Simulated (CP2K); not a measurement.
**AM1 run of C4H6 (SMILES C1=CCC1)**

What is the vertical ionisation energy of C4H6 at AM1? 

The calculation is run with CP2K 2026.2.

4 further runs of the same task are left out: 4 set aside as unsound or not needed.

**Experimental background.**

NIST CCCBDB quotes, for the gas: dipole moment 0.13 D.

The runs below are set against these values where they give the same quantity.

### Step 1. The molecule

The species is C4H6 (10 atoms), meant as a singlet with charge 0. As SMILES, `C1=CCC1`. The coordinates come from a PBE0-D4/def2-TZVP relaxation.

Bond lengths: C1–C2 1.334 Å, C2–C3 1.508 Å, C1–C4 1.508 Å, C3–C4 1.558 Å, C1–H5 1.084 Å, C2–H6 1.084 Å, C3–H7 1.093 Å, C3–H8 1.094 Å, C4–H9 1.093 Å, C4–H10 1.094 Å. Some angles: C1–C2–C3 94.3°, C2–C1–C4 94.3°, C2–C3–C4 85.7°, C1–C4–C3 85.7°, C1–C2–H6 133.5°, C3–C2–H6 132.2°, C2–C1–H5 133.5°, C4–C1–H5 132.2°, C2–C3–H7 115.8°, C2–C3–H8 115.8°.

### Step 2. A single-point energy at AM1

Input file mol.inp:

```
&GLOBAL
  PROJECT mol
  RUN_TYPE ENERGY
  PRINT_LEVEL MEDIUM
&END GLOBAL

&FORCE_EVAL
  METHOD Quickstep
  &DFT
    CHARGE 0
    MULTIPLICITY 1
    &QS
      METHOD AM1
      EPS_DEFAULT 1.0E-10
      &SE
        &COULOMB
          CUTOFF [angstrom] 50
          RC_RANGE [angstrom] 0
        &END COULOMB
        &EXCHANGE
          CUTOFF [angstrom] 50
          RC_RANGE [angstrom] 0
        &END EXCHANGE
      &END SE
    &END QS
    &POISSON
      PERIODIC NONE
      POISSON_SOLVER ANALYTIC
    &END POISSON
    &SCF
      SCF_GUESS ATOMIC
      EPS_SCF 1.0E-07
      MAX_SCF 150
      ADDED_MOS 8
      &DIAGONALIZATION
        ALGORITHM STANDARD
      &END DIAGONALIZATION
      &MIXING
        METHOD DIRECT_P_MIXING
        ALPHA 0.4
      &END MIXING
    &END SCF
    ! extra output
    &PRINT
      &MOMENTS
        PERIODIC F
        REFERENCE COM
        MAX_MOMENT 1
      &END MOMENTS
      &MO ON
        ENERGIES T
        OCCUPATION_NUMBERS T
        NDIGITS 6
        &EACH
          QS_SCF 0
        &END EACH
        ADD_LAST NUMERIC
      &END MO
      &HIRSHFELD OFF
      &END HIRSHFELD
    &END PRINT
  &END DFT
  ! atoms, cell and kinds
  &SUBSYS
    &CELL
      ABC [angstrom] 11.9 11.8 10.7
      PERIODIC NONE
    &END CELL
    &COORD
      SCALED T
      C    0.48908403   0.57879661   0.45672430
      C    0.42479832   0.50348305   0.51616355
      C    0.51813445   0.41822881   0.53163084
      C    0.59322689   0.50621186   0.46219159
      H    0.47342017   0.66221186   0.41798598
      H    0.33719328   0.50261017   0.54395794
      H    0.50683193   0.33778814   0.48249065
      H    0.54349580   0.40028814   0.62784579
      H    0.66280672   0.54007627   0.51750935
      H    0.62614286   0.47756780   0.37215421
    &END COORD
  &END SUBSYS
&END FORCE_EVAL
```

The run is started by

```console
$ OMP_NUM_THREADS=1 cp2k.psmp mol.inp > mol.out
```

What it wrote:

```text
CP2K| version string:                                       CP2K version 2026.2
[...]
 GLOBAL| Method name                                                        CP2K
[...]
 GLOBAL| Run type                                                         ENERGY
[...]
                             - Atoms:                                         10
[...]
                             - Spherical basis functions:                     22
[...]
 Number of electrons:                                                         22
[...]
     1 P_Mix/Diag. 0.40E+00    0.0     0.77729391       -14.7694009596 -1.48E+01
[...]
    16 DIIS/Diag.  0.16E-07    0.0     0.00000005       -21.7848081919 -1.07E-13
  *** SCF run converged in    16 steps ***
  Core-core repulsion energy [eV]:                           1401.81952023849954
  Core Hamiltonian energy [eV]:                              -904.60926158965140
  Two-electron integral energy [eV]:                        -2180.01007319818746
  Electronic energy [eV]:                                   -1994.61429818874535
  Total energy [eV]:                                         -592.79477795024570
  Atomic reference energy [eV]:                               594.83984102578768
  Heat of formation [kcal/mol]:                                47.16027860928681
[...]
 SE_DIPOLE| Moment [Debye]         -0.12246896       0.09703812      -0.01170539
 SE_DIPOLE| Derivative [a.u.]       0.00000000       0.00000000       0.00000000
 ENERGY| Total FORCE_EVAL ( QS ) energy [hartree]            -21.784808191863348
[...]
```

Run time: 0.22 s. Hardware: 1 thread of Arm Neoverse V2, shared host.

### Step 3. The doublet cation

Input file job.inp:

```
&FORCE_EVAL
  METHOD Quickstep
  &DFT
    CHARGE 1
    MULTIPLICITY 2
    UKS T
    &QS
      METHOD AM1
      EPS_DEFAULT 1.0E-10
      &SE
        &COULOMB
          CUTOFF [angstrom] 50
          RC_RANGE [angstrom] 0
        &END COULOMB
        &EXCHANGE
          CUTOFF [angstrom] 50
          RC_RANGE [angstrom] 0
        &END EXCHANGE
      &END SE
    &END QS
    &POISSON
      PERIODIC NONE
      POISSON_SOLVER ANALYTIC
    &END POISSON
    &SCF
      SCF_GUESS ATOMIC
      EPS_SCF 1.0E-07
      MAX_SCF 150
      ADDED_MOS 8
      &DIAGONALIZATION
        ALGORITHM STANDARD
      &END DIAGONALIZATION
      &MIXING
        METHOD DIRECT_P_MIXING
        ALPHA 0.4
      &END MIXING
    &END SCF
    &PRINT
      &MOMENTS
        PERIODIC F
        REFERENCE COM
        MAX_MOMENT 1
      &END MOMENTS
      &MO ON
        ENERGIES T
        OCCUPATION_NUMBERS T
        NDIGITS 6
        &EACH
          QS_SCF 0
        &END EACH
        ADD_LAST NUMERIC
      &END MO
      &HIRSHFELD OFF
      &END HIRSHFELD
    &END PRINT
  &END DFT
  &SUBSYS
    &CELL
      ABC 11.9 11.8 10.7
      PERIODIC NONE
    &END CELL
    &COORD
      SCALED T
      C    0.48908403   0.57879661   0.45672430
      C    0.42479832   0.50348305   0.51616355
      C    0.51813445   0.41822881   0.53163084
      C    0.59322689   0.50621186   0.46219159
      H    0.47342017   0.66221186   0.41798598
      H    0.33719328   0.50261017   0.54395794
      H    0.50683193   0.33778814   0.48249065
      H    0.54349580   0.40028814   0.62784579
      H    0.66280672   0.54007627   0.51750935
      H    0.62614286   0.47756780   0.37215421
    &END COORD
  &END SUBSYS
&END FORCE_EVAL

&GLOBAL
  PROJECT_NAME job
  RUN_TYPE ENERGY
  PRINT_LEVEL MEDIUM
&END GLOBAL
```

The run is started by

```console
$ OMP_NUM_THREADS=1 cp2k.psmp job.inp > job.out
```

What it wrote:

```text
CP2K| version string:                                       CP2K version 2026.2
[...]
 GLOBAL| Method name                                                        CP2K
[...]
 GLOBAL| Run type                                                         ENERGY
[...]
                             - Atoms:                                         10
[...]
                             - Spherical basis functions:                     22
[...]
 Number of electrons:                                                         11
[...]
     1 P_Mix/Diag. 0.40E+00    0.0     0.38062588       -14.3637152504 -1.44E+01
[...]
    20 DIIS/Diag.  0.54E-07    0.0     0.00000006       -21.4384227898  7.11E-14
  *** SCF run converged in    20 steps ***
  Core-core repulsion energy [eV]:                           1401.81952023849954
  Core Hamiltonian energy [eV]:                              -879.66824036754974
  Two-electron integral energy [eV]:                        -2211.04086336709315
  Electronic energy [eV]:                                   -1985.18867205109609
  Total energy [eV]:                                         -583.36915181259667
  Atomic reference energy [eV]:                               594.83984102578768
  Heat of formation [kcal/mol]:                               264.52039822354010
[...]
 SE_DIPOLE| Moment [Debye]          1.10675960      -0.87735519       0.10555571
 SE_DIPOLE| Derivative [a.u.]       0.00000000       0.00000000       0.00000000
 ENERGY| Total FORCE_EVAL ( QS ) energy [hartree]            -21.438422789807511
[...]
```

Wall time 0.26 s (1 thread of Arm Neoverse V2, shared host).

### Step 4. Summary of results

At AM1:

| quantity | value |
| --- | --- |
| singlet C4H6: total energy | -21.78481 Eh |
| singlet C4H6: dipole moment | 0.16 D |
| singlet C4H6: HOMO energy | -9.82 eV |
| singlet C4H6: LUMO energy | 1.25 eV |
| singlet C4H6: HOMO–LUMO gap | 11.07 eV |
| singlet C4H6: heat of formation | 47.2 kcal/mol |
| doublet cation: total energy | -21.43842 Eh |
| doublet cation: HOMO energy (highest over α and β) | -17.34 eV |
| doublet cation: LUMO energy (lowest over α and β) | -9.02 eV |
| doublet cation: heat of formation | 264.5 kcal/mol |
| vertical ionisation energy (to the doublet cation) | 9.426 eV |

**Reading.** The vertical ionisation energy comes to 9.43 eV (217 kcal/mol). The measured dipole moment is 0.13 D (NIST CCCBDB); the computed value is 0.03 D (21 %) too high.
